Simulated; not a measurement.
# BH₃− (doublet): from Hartree-Fock to the top rungs, aug-cc-pVDZ, part 2 of 2

Gaussian basis; aug-cc-pVDZ, core rule «outside noble gas», up to 1 orbitals frozen. The steps go on from the part before.

### 8 CCSDT(Q) on UHF

in.yaml

```yaml
crystal:
  periodic: [false, false, false]
  atoms:
    - {symbol: B, position_ang: [0.000000, 0.000000, 0.000000]}
    - {symbol: H, position_ang: [1.215774, 0.014597, 0.003233]}
    - {symbol: H, position_ang: [-0.620523, 1.045595, -0.003567]}
    - {symbol: H, position_ang: [-0.595251, -1.060192, 0.000333]}
basis:
  gaussian: {orbitals: aug-cc-pVDZ}
total_charge: -1
magnetization: {spin_polarized: true, initial_magnetization: 1}
correlation: {method: ccsdt_q, electrons: outside_noble_gas}
```

Command:

```sh
$ dft run in.yaml --threads 1 --pin off --events-out ev --progress --plain --max-ram 2393MiB
```

The program printed:

```text
Functional definition: HF
  name "HF"
  cite "Fock, Z. Phys. 61, 126 (1930) doi:10.1007/BF01340294"
  parent pbe
  exchange = exact_x
  correlation = 0
815 factors; integrals over basis functions are off by at most 1.6e-7 eV
mean field evaluation 1: about -716.5511 eV, gradient 8.8e0 eV
mean field evaluation 2: about -716.5498 eV, gradient 8.8e0 eV
mean field evaluation 4: about -717.4092 eV, gradient 9.6e-1 eV
mean field evaluation 8: about -717.4256 eV, gradient 1.5e-2 eV
mean field evaluation 16: about -717.4233 eV, gradient 2.9e-1 eV
mean field evaluation 32: about -716.6509 eV, gradient 1.6e-6 eV
mean field evaluation 64: about -717.4229 eV, gradient 4.6e-1 eV
mean field evaluation 96: about -716.6268 eV, gradient 1.2e0 eV
mean field evaluation 128: about -716.6509 eV, gradient 8.8e-4 eV
mean field evaluation 160: about -707.3782 eV, gradient 1.6e-2 eV
mean field evaluation 192: about -716.6536 eV, gradient 9.2e-2 eV
mean field evaluation 224: about -709.2778 eV, gradient 9.1e-1 eV
mean field evaluation 256: about -716.0121 eV, gradient 1.4e0 eV
mean field evaluation 288: about -717.4256 eV, gradient 5.7e-4 eV
mean field evaluation 320: about -717.3642 eV, gradient 7.5e-1 eV
mean field evaluation 352: about -716.6494 eV, gradient 2.5e-2 eV
mean field evaluation 384: about -715.2438 eV, gradient 9.3e-4 eV
mean field -717.42555443 eV, -26.3649028367 hartree, gradient 2.6e-6 eV, S^2 0.754261; 19 other end points of the search recorded, 0 dependent functions left out
determinant -717.42555443 eV, -26.3649028367 hartree, with singles and doubles -721.25123050 eV, -26.5054938394 hartree
determinant -716.93184827 eV, -26.3467594700 hartree, with singles and doubles -720.34520371 eV, -26.4721979689 hartree
determinant -716.65088528 eV, -26.3364342705 hartree, with singles and doubles -720.00128673 eV, -26.4595592529 hartree
determinant -716.64942397 eV, -26.3363805685 hartree, with singles and doubles -720.00429474 eV, -26.4596697952 hartree
determinant -715.27620246 eV, -26.2859156087 hartree, with singles and doubles -719.05540523 eV, -26.4247987488 hartree
determinant -715.24379264 eV, -26.2847245698 hartree, with singles and doubles -718.63229304 eV, -26.4092496627 hartree
determinant -715.24308096 eV, -26.2846984161 hartree, with singles and doubles -718.63111019 eV, -26.4092061938 hartree
1 core orbitals not correlated: weight in the atoms' cores, before any rotation towards them, 1.000 or more for the frozen orbitals, at most 0.000 for the correlated occupied ones
reference -717.42555443 eV, -26.3649028367 hartree; 4, 3 occupied and 45, 46 virtual orbitals, 815 factors
second order -3.12239017 eV of doubles, -0.00000000 eV of singles
cycle   1  -3.62155491 eV  change   -5.0e-1 eV  update   6.7e-2
cycle   2  -3.91370299 eV  change   -2.9e-1 eV  update   3.0e-2
cycle   3  -3.94455858 eV  change   -3.1e-2 eV  update   1.6e-2
cycle   4  -3.93054776 eV  change    1.4e-2 eV  update   9.7e-3
cycle   5  -3.92756459 eV  change    3.0e-3 eV  update   2.7e-3
cycle   6  -3.92662006 eV  change    9.4e-4 eV  update   1.2e-3
cycle   7  -3.92648235 eV  change    1.4e-4 eV  update   3.6e-4
cycle   8  -3.92658597 eV  change   -1.0e-4 eV  update   1.6e-4
cycle   9  -3.92664110 eV  change   -5.5e-5 eV  update   6.0e-5
cycle  10  -3.92658860 eV  change    5.2e-5 eV  update   2.5e-5
cycle  11  -3.92658514 eV  change    3.5e-6 eV  update   1.3e-5
cycle  12  -3.92659113 eV  change   -6.0e-6 eV  update   5.7e-6
cycle  13  -3.92659990 eV  change   -8.8e-6 eV  update   2.6e-6
cycle  14  -3.92660223 eV  change   -2.3e-6 eV  update   9.2e-7
cycle  15  -3.92660229 eV  change   -5.5e-8 eV  update   3.5e-7
perturbative correction -0.00312102 eV, -0.0001146954 hartree
Total energy: -721.35527774 eV, -26.5093175046 hartree
```

It took 34 s on 1 thread of Intel Xeon Platinum 8375C at 2.90GHz, shared host; peak memory 0.39 GiB.

From the report: ⟨S²⟩ of the determinant 0.754 (pure doublet: 0.75); correlation -3.9297 eV; T1 0.034; largest double amplitude 0.04.

### 9 CASSCF and MRCISD+Q, 7 electrons in 7 orbitals

Edit in.yaml of step 8 so:

```diff
@@ -10,3 +10,3 @@
 total_charge: -1
-magnetization: {spin_polarized: true, initial_magnetization: 1}
-correlation: {method: ccsdt_q, electrons: outside_noble_gas}
+magnetization: {spin_polarized: false, initial_magnetization: 1}
+correlation: {method: fic_mrcisd_q, electrons: outside_noble_gas, active_space: {window: {electrons: 7, orbitals: 7}, shells: [{species: B, l: s, shell: 2}, {species: B, l: p, shell: 2}, {species: H, l: s, shell: 1}]}}
```

Launched as before.

The program printed:

```text
Functional definition: HF
  name "HF"
  cite "Fock, Z. Phys. 61, 126 (1930) doi:10.1007/BF01340294"
  parent pbe
  exchange = exact_x
  correlation = 0
815 factors; integrals over basis functions are off by at most 1.6e-7 eV
mean field evaluation 1: about -716.4160 eV, gradient 1.3e1 eV
mean field evaluation 2: about -716.4144 eV, gradient 1.3e1 eV
mean field evaluation 4: about -717.3832 eV, gradient 1.4e0 eV
mean field evaluation 8: about -717.3956 eV, gradient 3.4e-3 eV
mean field evaluation 16: about -716.9305 eV, gradient 2.3e-5 eV
mean field evaluation 32: about -717.3259 eV, gradient 2.7e0 eV
mean field evaluation 64: about -717.3935 eV, gradient 3.5e-1 eV
mean field evaluation 96: about -716.9094 eV, gradient 1.4e0 eV
mean field -717.39555709 eV, -26.3638004548 hartree, gradient 9.9e-6 eV, S^2 0.750000; 15 other end points of the search recorded, 0 dependent functions left out
reference -717.39555709 eV, -26.3638004548 hartree; 5, 4 occupied and 45, 46 virtual orbitals, 815 factors
state -718.58690735 eV, -26.4075817694 hartree
contracted CI cycle   1: correlation 0.00000000 eV, 0.0000000000 hartree, residual 1.25e1 eV
contracted CI cycle   2: correlation -2.39580267 eV, -0.0880441241 hartree, residual 2.95e0 eV
contracted CI cycle   3: correlation -2.55892256 eV, -0.0940386695 hartree, residual 8.73e-1 eV
contracted CI cycle   4: correlation -2.57826008 eV, -0.0947493103 hartree, residual 3.58e-1 eV
contracted CI cycle   5: correlation -2.58128155 eV, -0.0948603474 hartree, residual 1.46e-1 eV
contracted CI cycle   6: correlation -2.58168454 eV, -0.0948751570 hartree, residual 4.41e-2 eV
contracted CI cycle   7: correlation -2.58171822 eV, -0.0948763946 hartree, residual 1.20e-2 eV
contracted CI cycle   8: correlation -2.58172057 eV, -0.0948764810 hartree, residual 2.99e-3 eV
contracted CI cycle   9: correlation -2.58172072 eV, -0.0948764866 hartree, residual 8.23e-4 eV
contracted CI cycle  10: correlation -2.58172074 eV, -0.0948764871 hartree, residual 2.87e-4 eV
state -718.58690735 eV, -26.4075817694 hartree; corrected -721.33390001 eV, -26.5085318878 hartree
Total energy: -721.33390001 eV, -26.5085318878 hartree
Checks for a lower state left out: starts, orbital_swaps
```

Wall time 3.8 s (1 thread of Intel Xeon Platinum 8375C at 2.90GHz, shared host).

From the report: 321 determinants; active occupations 1.98, 1.98, 1.98, 1.00, 0.02, 0.02, 0.02.

### 10 CASSCF and MRCISD+Q(relaxed), 7 electrons in 7 orbitals

in.yaml

```yaml
crystal:
  periodic: [false, false, false]
  atoms:
    - {symbol: B, position_ang: [0.000000, 0.000000, 0.000000]}
    - {symbol: H, position_ang: [1.215774, 0.014597, 0.003233]}
    - {symbol: H, position_ang: [-0.620523, 1.045595, -0.003567]}
    - {symbol: H, position_ang: [-0.595251, -1.060192, 0.000333]}
basis:
  gaussian: {orbitals: aug-cc-pVDZ}
total_charge: -1
magnetization: {spin_polarized: false, initial_magnetization: 1}
correlation: {method: fic_mrcisd_q_relaxed, electrons: outside_noble_gas, active_space: {window: {electrons: 7, orbitals: 7}, shells: [{species: B, l: s, shell: 2}, {species: B, l: p, shell: 2}, {species: H, l: s, shell: 1}]}}
```

Launched as before.

The program printed:

```text
Functional definition: HF
  name "HF"
  cite "Fock, Z. Phys. 61, 126 (1930) doi:10.1007/BF01340294"
  parent pbe
  exchange = exact_x
  correlation = 0
815 factors; integrals over basis functions are off by at most 1.6e-7 eV
mean field evaluation 1: about -716.4160 eV, gradient 1.3e1 eV
mean field evaluation 2: about -716.4144 eV, gradient 1.3e1 eV
mean field evaluation 4: about -717.3832 eV, gradient 1.4e0 eV
mean field evaluation 8: about -717.3956 eV, gradient 3.4e-3 eV
mean field evaluation 16: about -716.9305 eV, gradient 2.3e-5 eV
mean field evaluation 32: about -717.3259 eV, gradient 2.7e0 eV
mean field evaluation 64: about -717.3935 eV, gradient 3.5e-1 eV
mean field evaluation 96: about -716.9094 eV, gradient 1.4e0 eV
mean field -717.39555709 eV, -26.3638004548 hartree, gradient 9.9e-6 eV, S^2 0.750000; 15 other end points of the search recorded, 0 dependent functions left out
reference -717.39555709 eV, -26.3638004548 hartree; 5, 4 occupied and 45, 46 virtual orbitals, 815 factors
state -718.58690735 eV, -26.4075817694 hartree
contracted CI cycle   1: correlation 0.00000000 eV, 0.0000000000 hartree, residual 1.25e1 eV
contracted CI cycle   2: correlation -2.39580267 eV, -0.0880441241 hartree, residual 3.09e0 eV
contracted CI cycle   3: correlation -2.56596447 eV, -0.0942974548 hartree, residual 1.07e0 eV
contracted CI cycle   4: correlation -2.58951558 eV, -0.0951629423 hartree, residual 5.50e-1 eV
contracted CI cycle   5: correlation -2.59587830 eV, -0.0953967678 hartree, residual 2.68e-1 eV
contracted CI cycle   6: correlation -2.59735285 eV, -0.0954509568 hartree, residual 1.26e-1 eV
contracted CI cycle   7: correlation -2.59761219 eV, -0.0954604871 hartree, residual 4.62e-2 eV
contracted CI cycle   8: correlation -2.59764512 eV, -0.0954616976 hartree, residual 1.59e-2 eV
contracted CI cycle   9: correlation -2.59764891 eV, -0.0954618369 hartree, residual 5.20e-3 eV
contracted CI cycle  10: correlation -2.59764933 eV, -0.0954618521 hartree, residual 1.73e-3 eV
contracted CI cycle  11: correlation -2.59764938 eV, -0.0954618540 hartree, residual 7.18e-4 eV
state -718.58690735 eV, -26.4075817694 hartree; corrected -721.35352719 eV, -26.5092531733 hartree
Total energy: -721.35352719 eV, -26.5092531733 hartree
Checks for a lower state left out: starts, orbital_swaps
```

Run time: 4.2 s. Hardware: 1 thread of Intel Xeon Platinum 8375C at 2.90GHz, shared host.

From the report: 321 determinants; active occupations 1.98, 1.98, 1.98, 1.00, 0.02, 0.02, 0.02.

### 11 CASSCF and NEVPT2, 7 electrons in 7 orbitals

in.yaml

```yaml
crystal:
  periodic: [false, false, false]
  atoms:
    - {symbol: B, position_ang: [0.000000, 0.000000, 0.000000]}
    - {symbol: H, position_ang: [1.215774, 0.014597, 0.003233]}
    - {symbol: H, position_ang: [-0.620523, 1.045595, -0.003567]}
    - {symbol: H, position_ang: [-0.595251, -1.060192, 0.000333]}
basis:
  gaussian: {orbitals: aug-cc-pVDZ}
total_charge: -1
magnetization: {spin_polarized: false, initial_magnetization: 1}
correlation: {method: sc_nevpt2, electrons: outside_noble_gas, active_space: {window: {electrons: 7, orbitals: 7}, shells: [{species: B, l: s, shell: 2}, {species: B, l: p, shell: 2}, {species: H, l: s, shell: 1}]}}
```

Launched as before.

The program printed:

```text
Functional definition: HF
  name "HF"
  cite "Fock, Z. Phys. 61, 126 (1930) doi:10.1007/BF01340294"
  parent pbe
  exchange = exact_x
  correlation = 0
815 factors; integrals over basis functions are off by at most 1.6e-7 eV
mean field evaluation 1: about -716.4160 eV, gradient 1.3e1 eV
mean field evaluation 2: about -716.4144 eV, gradient 1.3e1 eV
mean field evaluation 4: about -717.3832 eV, gradient 1.4e0 eV
mean field evaluation 8: about -717.3956 eV, gradient 3.4e-3 eV
mean field evaluation 16: about -716.9305 eV, gradient 2.3e-5 eV
mean field evaluation 32: about -717.3259 eV, gradient 2.7e0 eV
mean field evaluation 64: about -717.3935 eV, gradient 3.5e-1 eV
mean field evaluation 96: about -716.9094 eV, gradient 1.4e0 eV
mean field -717.39555709 eV, -26.3638004548 hartree, gradient 9.9e-6 eV, S^2 0.750000; 15 other end points of the search recorded, 0 dependent functions left out
reference -717.39555709 eV, -26.3638004548 hartree; 5, 4 occupied and 45, 46 virtual orbitals, 815 factors
state -718.58690735 eV, -26.4075817694 hartree
state -718.58690735 eV, -26.4075817694 hartree; corrected -720.45350001 eV, -26.4761777844 hartree
Total energy: -720.45350001 eV, -26.4761777844 hartree
Checks for a lower state left out: starts, orbital_swaps
```

It took 2.6 s on 1 thread of Intel Xeon Platinum 8375C at 2.90GHz, shared host.

From the report: 321 determinants; active occupations 1.98, 1.98, 1.98, 1.00, 0.02, 0.02, 0.02.

### 12 How many determinants matter

Natural occupations of the CASSCF valence state about the gap (report; correlated orbitals 1 to 7): 1.985, 1.980, 1.980, 1.000, 0.022, 0.017, 0.017. The count of effectively unpaired electrons, Σ n²(2 − n)², is 1.01; a single determinant of this spin has 1.

### 13 The ladder

The yardstick is UCCSDT(Q), where the cluster series has nearly closed. Rows without a time come out of other runs: HF, MP2 and CCSD of CCSD(T), CCSDT of CCSDT(Q), CASSCF and MRCISD of the multireference runs. The times of RCCSD(T), UCCSD(T) include forces.

Differences are taken before rounding.

```tsv
method	energy from the lowest RHF (meV)	from UCCSDT(Q) (meV)	time
RHF	0.0	+3959.7	
UHF	-30.0	+3929.7	
RMP2	-3133.0	+826.8	
UMP2	-3152.4	+807.3	
CISD	-3654.6	+305.1	2.9 s
RCCSD	-3841.9	+117.8	
UCCSD	-3842.8	+116.9	
RCCSD(T)	-3936.4	+23.3	10 s
UCCSD(T)	-3937.1	+22.6	6 s
BCCD(T)	-3938.4	+21.4	4.4 s
RCCSDT	-3956.5	+3.2	
UCCSDT	-3956.6	+3.1	
RCCSDT(Q)	-3959.5	+0.2	36 s
UCCSDT(Q)	-3959.7	0	34 s
CASSCF valence	-1191.4	+2768.4	
NEVPT2 valence	-3057.9	+901.8	2.6 s
MRCISD valence	-3773.1	+186.6	
MRCISD+Q valence	-3938.3	+21.4	3.8 s
MRCISD+Q(relaxed) valence	-3958.0	+1.8	4.2 s
```

Among the levels timed on like hardware and quicker than the yardstick, those that no quicker one beats, quickest first: NEVPT2 valence (2.6 s, +901.8 meV); CISD (2.9 s, +305.1 meV); MRCISD+Q valence (3.8 s, +21.4 meV); MRCISD+Q(relaxed) valence (4.2 s, +1.8 meV).

### 14 Summary of results

This closing draws on all 2 parts.

| quantity | value |
| --- | --- |
| UCCSDT(Q) below the RHF energy | -3.9597 eV |
| RMP2 from UCCSDT(Q) | +826.8 meV |
| UMP2 from UCCSDT(Q) | +807.3 meV |
| RCCSD from UCCSDT(Q) | +117.8 meV |
| RCCSD(T) from UCCSDT(Q) | +23.3 meV |
| UCCSD(T) from UCCSDT(Q) | +22.6 meV |
| RCCSDT(Q) from UCCSDT(Q) | +0.2 meV |
| NEVPT2 valence from UCCSDT(Q) | +901.8 meV |
| MRCISD+Q valence from UCCSDT(Q) | +21.4 meV |
| MRCISD+Q(relaxed) valence from UCCSDT(Q) | +1.8 meV |
| levels within 1 kcal/mol (43 meV) | RCCSD(T), UCCSD(T), BCCD(T), RCCSDT, UCCSDT, RCCSDT(Q), MRCISD+Q valence, MRCISD+Q(relaxed) valence |
| T1 diagnostic | 0.043 |
| effectively unpaired electrons | 1.01 |

RCCSD(T) lands +23.3 meV from the yardstick (0.6 % of the correlation energy). The occupations are near whole numbers, but T1 = 0.043 shows that the orbitals relax strongly. Of the multireference levels listed MRCISD+Q(relaxed) valence comes nearest in total energy (+1.8 meV), which doesn't show that its space is the better one. These misses are within one basis, not against nature; the frozen cores of restricted and unrestricted runs differ, which can shift their rows. 

MRCISD+Q(relaxed) valence reaches 1.8 meV from the reference in 4.2 s, where UCCSDT(Q) took 34 s; the quickest level in the cost chart, NEVPT2 valence, takes 2.6 s and misses by 901.8 meV.
